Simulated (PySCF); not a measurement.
**PF3 (phosphorus trifluoride) at HF/3-21G**

What is the energy change on altering one bond length of PF3 (phosphorus trifluoride) at HF/3-21G? 

Program for the calculation: PySCF 2.14.0.

3 further runs of the same task are left out: 3 set aside as unsound or not needed. Runs told in other sessions of the task aren't counted.

**The experiment to reproduce.**

NIST CCCBDB quotes, for the gas: dipole moment 1.03 D.

How close the calculation comes is told below.

**1. The system as given**

PF3: 4 atoms, total charge 0, spin state singlet. As SMILES, `FP(F)F`. The shape is that of a PBE0-D4/def2-TZVP optimisation.

Bond lengths: F1–P2 1.572 Å, P2–F3 1.572 Å, P2–F4 1.572 Å. Angles: F1–P2–F3 97.6°, F1–P2–F4 97.6°, F3–P2–F4 97.6°.

**2. A single-point energy at HF/3-21G**

input.py reads:

```python
# FP(F)F
from pyscf import gto

molecule = gto.Mole()
molecule.atom = '''
F      1.576787    -1.253266     1.652565
P     -0.562194     0.594508     0.741340
F     -2.006700    -1.316194    -1.014594
F      0.992106     1.975142    -1.379500
'''
molecule.verbose = 3
molecule.basis = '3-21g'
molecule.unit = 'bohr'
molecule.max_memory = 1860
molecule.build()

mf = molecule.RHF()
mf.conv_tol = 1e-10
mf.kernel()
if not mf.converged:
    mf = mf.newton().run(mf.mo_coeff, mf.mo_occ)

e_final = mf.e_tot
print('E(%s) = %.9f' % ('HF', e_final))
```

The run is started by

```console
OMP_NUM_THREADS=1 python input.py
```

What it wrote:

```text
converged SCF energy = -635.771085021118
E(HF) = -635.771085021
```

Run time: 0.62 s. Hardware: 1 thread of Arm Neoverse V2, shared host; peak memory 0.12 GiB.

**3. The distorted shape at the same level**

input.py reads:

```python
from pyscf import gto

system = gto.Mole()
system.atom = '''
F        0.423128      -1.028519       1.435680
P       -0.708772      -0.050719       0.953480
F       -1.473172      -1.061819       0.024280
F        0.525000       1.045200      -0.730000
'''
system.max_memory = 1860
system.basis = '3-21g'
system.verbose = 3
system.build()

mf = system.RHF()
mf.conv_tol = 1e-10
mf.kernel()
if not mf.converged:
    mf = mf.newton().run(mf.mo_coeff, mf.mo_occ)

energy = mf.e_tot
print('E = %.10f Eh' % energy)
```

The run is started by

```console
OMP_NUM_THREADS=1 python input.py
```

What it wrote:

```text
converged SCF energy = -635.638827253401
E = -635.6388272534 Eh
```

Run time: 0.64 s. Hardware: 1 thread of Arm Neoverse V2, shared host; peak memory 0.12 GiB.

**4. Results**

Level: HF/3-21G.

```
                                                         quantity          value
                                        first shape: total energy  -635.77109 Eh
                                       first shape: dipole moment         2.17 D
                                         first shape: HOMO energy      -12.76 eV
                                         first shape: LUMO energy        4.45 eV
                                       first shape: HOMO–LUMO gap       17.21 eV
                                    distorted shape: total energy  -635.63883 Eh
                                   distorted shape: dipole moment         4.62 D
                                     distorted shape: HOMO energy      -11.74 eV
                                     distorted shape: LUMO energy        0.06 eV
                                   distorted shape: HOMO–LUMO gap       11.80 eV
energy change with the P2–F4 bond stretched from 1.572 to 2.357 Å       3.599 eV
```

With the P2–F4 bond stretched from 1.572 to 2.357 Å the energy rises by 3.60 eV (83 kcal/mol). The first shape isn't relaxed at this level, so the change isn't measured from a minimum. Mulliken charges (first shape) run from -0.52 on F1 to +1.56 on P2; they depend strongly on the basis. Experiment gives 1.03 D for the dipole moment (NIST CCCBDB), so the computed value is 1.14 D (111 %) too high.
